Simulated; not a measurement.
Fe$_{3}$Pt (Cu3Au type, Pm-3m), plane-wave PAW PBE, all energies at zero smearing, with the estimated change up to a 700 eV cutoff added, with one set of potentials and settings (totals compare only within such a set). Cell of 4 atoms (3 Fe, 1 Pt): -25964.753 eV.

```csv
element,reference phase,E (eV/atom)
Fe,"Im-3m, 1 atoms in the cell, spin-polarised",-4480.4888
Pt,"Fm-3m, 1 atoms in the cell",-12523.0127
```

Formation energy per atom, worked out: (-25964.753 − 3×(-4480.4888) − 1×(-12523.0127))/4 = -0.069 eV/atom (-7 kJ per mol of atoms), at 0 K, without zero-point energy or fitted corrections.

Measured, for comparison: ΔH_f (eV/atom) -0.10 [room temperature; 298 K; as given in Amanda Wang, Ryan Kingsbury, Matthew McDermott et al., Scientific Reports (2021), doi:10.1038/s41598-021-94550-5] against -0.07. The calculation is for a static lattice.

The workflow started from an entry of the Crystallography Open Database (COD), which files this formula under 2 space groups. Whether it is the stable phase at ambient conditions was not checked. Symmetry was held in the PBE relaxation; its stability against distortions is not shown here. Magnetic state: ferromagnetic, chosen from 4 collinear starts compared on coarse meshes (ties went to the first, and starts can fall back to one state), not a proven ground state. The references are the lowest solids computed at this level, not always the standard phases. Spin–orbit coupling is left out wherever it is not named.

Potentials: the later of the program's two PAW sets.
